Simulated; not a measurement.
# SiH2O (triplet): one geometry, many settings at a displaced geometry (v2)

What do other methods and options give for SiH2O (triplet) at this geometry, and how long do they take?

The runs use an electronic-structure code, Gaussian basis; the settings change from run to run.

38 further runs of the same task are left out: 14 for a known fault of the program, 11 that didn't finish, 13 set aside as unsound or not needed.

## 1. What is computed

The geometry is a PBE0/def2-TZVP stationary point (not a proven minimum) with its atoms shifted at random (size 0.100 Å).

4 atoms, charge 0, spin multiplicity 3.

Atoms are counted from 1 here; the program's logs count them from 0.

Bond lengths: Si1–O2 1.664 Å, Si1–H3 1.478 Å, O2–H4 1.103 Å. Angles: O2–Si1–H3 115.8°, Si1–O2–H4 105.4°.

## 2. BCCD/STO-3G

in.yaml reads:

```yaml
crystal:
  periodic: [false, false, false]
  atoms:
    - {symbol: Si, position_ang: [0.084419, -0.097023, 0.593152]}
    - {symbol: O, position_ang: [-0.200326, 0.101797, -1.033937]}
    - {symbol: H, position_ang: [0.050735, 1.136465, 1.407393]}
    - {symbol: H, position_ang: [0.776833, -0.048839, -1.523072]}
basis:
  gaussian: {orbitals: STO-3G}
magnetization: {spin_polarized: false, initial_magnetization: 2}
hamiltonian: {xc: {name: r2SCAN}}
correlation: {method: bccd, electrons: valence}
```

The run is started by

```sh
> dft run in.yaml --threads 1 --pin off --events-out ev --progress --plain --max-ram 2393MiB
```

The program printed (excerpt; [...] marks lines left out):

```text
Functional definition: r2SCAN
  name "r2SCAN"
  cite "Furness, Kaplan, Ning, Perdew & Sun, J. Phys. Chem. Lett. 11, 8208 (2020) doi:10.1021/acs.jpclett.0c02405"
  cite "Furness, Kaplan, Ning, Perdew & Sun, J. Phys. Chem. Lett. 11, 9248 (2020) doi:10.1021/acs.jpclett.0c03077"
  parent r2scan
[...]
190 factors; integrals over basis functions are off by at most 3.0e-5 eV
[...]
mean field -9831.78641247 eV, -361.3114864340 hartree, gradient 2.7e-6 eV, S^2 2.000000; 0 other end points of the search recorded, 0 dependent functions left out
6 core orbitals not correlated: weight in the atoms' cores, before any rotation towards them, 0.999 or more for the frozen orbitals, at most 0.000 for the correlated occupied ones
reference -9808.65714998 eV, -360.4615017151 hartree; 7, 5 occupied and 3, 5 virtual orbitals, 190 factors
second order -2.16918692 eV of doubles, -0.28815152 eV of singles
cycle   1  -2.57702617 eV  change   -1.4e-1 eV  update   8.8e-2
[...]
cycle  11  -2.85890125 eV  change    4.2e-6 eV  update   1.1e-5
Total energy: -9811.51605122 eV, -360.5665643980 hartree
```

It took 1.4 s on 1 thread of Arm Neoverse V1, shared host.

From the report: correlation -2.8589 eV; largest double amplitude 0.04.

## 3. CISD/6-31G*

in.yaml, as its differences from that of step 2:

```diff
@@ -8,5 +8,6 @@
 basis:
-  gaussian: {orbitals: STO-3G}
+  gaussian: {orbitals: "6-31G*"}
 magnetization: {spin_polarized: false, initial_magnetization: 2}
-hamiltonian: {xc: {name: r2SCAN}}
-correlation: {method: bccd, electrons: valence}
+correlation: {active_space: {ras: {orbitals: [5, 2, 25], electrons: 12, max_holes: 2, max_particles: 2}, fixed_orbitals: true}}
+accuracy: high
+output: {forces: true}
```

Launched as before.

The program printed (excerpt; [...] marks lines left out):

```text
Functional definition: HF
  name "HF"
  cite "Fock, Z. Phys. 61, 126 (1930) doi:10.1007/BF01340294"
  parent pbe
[...]
724 factors; integrals over basis functions are off by at most 3.7e-9 eV
[...]
mean field -9928.37816451 eV, -364.8611678492 hartree, gradient 3.4e-8 eV, S^2 2.000000; 0 other end points of the search recorded, 0 dependent functions left out
reference -9928.37816451 eV, -364.8611678492 hartree; 13, 11 occupied and 25, 27 virtual orbitals, 724 factors
state -9934.99450371 eV, -365.1043138300 hartree
[...]
Total energy: -9934.99450371 eV, -365.1043138300 hartree
Atom 0 at     0.084419    -0.097023     0.593152 Å, force    -0.211745    -0.144562     0.586664 eV/Å
Atom 1 at    -0.200326     0.101797    -1.033937 Å, force     4.163590    -0.776271    -2.417251 eV/Å
Atom 2 at     0.050735     1.136465     1.407393 Å, force     0.074685     0.182789     0.204524 eV/Å
Atom 3 at     0.776833    -0.048839    -1.523072 Å, force    -4.026530     0.738044     1.626063 eV/Å
Dipole moment:     0.367841    -0.089343     0.000690 e Å
```

Run time: 3.2 s. Hardware: 1 thread of Arm Neoverse V1, shared host.

From the report: 138,024 determinants.

## 4. CCSDT on ROHF/6-31G*

in.yaml, as its differences from that of step 3:

```diff
@@ -10,4 +10,2 @@
 magnetization: {spin_polarized: false, initial_magnetization: 2}
-correlation: {active_space: {ras: {orbitals: [5, 2, 25], electrons: 12, max_holes: 2, max_particles: 2}, fixed_orbitals: true}}
-accuracy: high
-output: {forces: true}
+correlation: {method: ccsdt, electrons: outside_noble_gas, diis_vectors: 12}
```

The command is unchanged.

The program printed (excerpt; [...] marks lines left out):

```text
Functional definition: HF
  name "HF"
  cite "Fock, Z. Phys. 61, 126 (1930) doi:10.1007/BF01340294"
  parent pbe
[...]
651 factors; integrals over basis functions are off by at most 1.9e-7 eV
[...]
mean field -9928.37816446 eV, -364.8611678474 hartree, gradient 1.2e-6 eV, S^2 2.000000; 0 other end points of the search recorded, 0 dependent functions left out
6 core orbitals not correlated: weight in the atoms' cores, before any rotation towards them, 1.000 or more for the frozen orbitals, at most 0.000 for the correlated occupied ones
reference -9928.37816446 eV, -364.8611678474 hartree; 7, 5 occupied and 25, 27 virtual orbitals, 651 factors
second order -6.60231112 eV of doubles, -0.02973501 eV of singles
cycle   1  -6.79238661 eV  change   -1.6e-1 eV  update   8.3e-2
[...]
cycle  18  -7.27496859 eV  change   -7.0e-7 eV  update   5.0e-7
Total energy: -9935.65313305 eV, -365.1285180119 hartree
```

Wall time 14 s (1 thread of Arm Neoverse V1, shared host).

From the report: correlation -7.2750 eV; T1 0.024; largest double amplitude 0.03.

## 5. CCSDTQ on ROHF/STO-3G

in.yaml, as its differences from that of step 4:

```diff
@@ -8,4 +8,5 @@
 basis:
-  gaussian: {orbitals: "6-31G*"}
+  gaussian: {orbitals: STO-3G}
 magnetization: {spin_polarized: false, initial_magnetization: 2}
-correlation: {method: ccsdt, electrons: outside_noble_gas, diis_vectors: 12}
+correlation: {method: ccsdtq, electrons: outside_noble_gas}
+output: {forces: true}
```

The command is unchanged.

The program printed (excerpt; [...] marks lines left out):

```text
Functional definition: HF
  name "HF"
  cite "Fock, Z. Phys. 61, 126 (1930) doi:10.1007/BF01340294"
  parent pbe
[...]
265 factors; integrals over basis functions are off by at most 5.8e-8 eV
[...]
mean field -9809.13934293 eV, -360.4792219794 hartree, gradient 4.2e-6 eV, S^2 2.000000; 0 other end points of the search recorded, 0 dependent functions left out
6 core orbitals not correlated: weight in the atoms' cores, before any rotation towards them, 1.000 or more for the frozen orbitals, at most 0.000 for the correlated occupied ones
reference -9809.13934293 eV, -360.4792219794 hartree; 7, 5 occupied and 3, 5 virtual orbitals, 265 factors
second order -1.78575890 eV of doubles, -0.00841945 eV of singles
cycle   1  -2.15804840 eV  change   -3.6e-1 eV  update   7.6e-2
[...]
cycle  19  -2.51467492 eV  change   -1.2e-7 eV  update   1.1e-6
[...]
Total energy: -9811.65401786 eV, -360.5716345784 hartree
Atom 0 at     0.084419    -0.097023     0.593152 Å, force     0.352766    -0.381866     2.905906 eV/Å
Atom 1 at    -0.200326     0.101797    -1.033937 Å, force     2.045516     0.011111    -3.684463 eV/Å
Atom 2 at     0.050735     1.136465     1.407393 Å, force     0.020470    -0.085168    -0.301384 eV/Å
Atom 3 at     0.776833    -0.048839    -1.523072 Å, force    -2.418751     0.455923     1.079940 eV/Å
Dipole moment:     0.234749    -0.158570     0.069920 e Å
```

Run time: 91 s. Hardware: 1 thread of Arm Neoverse V1, shared host; peak memory 0.6 GiB.

From the report: correlation -2.5147 eV; T1 0.023; largest double amplitude 0.04.

## 6. All runs side by side

```
                           level         correlated  functions  energy (eV)   time
BCCD/STO-3G (on r2SCAN orbitals)            valence         16   -9811.5161  1.4 s
                     CISD/6-31G*  outside noble gas         38   -9934.9945  3.2 s
            CCSDT on ROHF/6-31G*  outside noble gas         38   -9935.6531   14 s
           CCSDTQ on ROHF/STO-3G  outside noble gas         16   -9811.6540   91 s
```

## 7. What came out

| quantity | value |
| --- | --- |
| runs | 4 |
| quickest | BCCD/STO-3G (on r2SCAN orbitals), 1.4 s |
| slowest | CCSDTQ on ROHF/STO-3G, 91 s |

In words: Total energies in different bases, with other cores or another treatment of relativity can't be set against each other. CCSDTQ on ROHF/STO-3G took 63 times as long as BCCD/STO-3G (on r2SCAN orbitals); the jobs differ in more than the method.
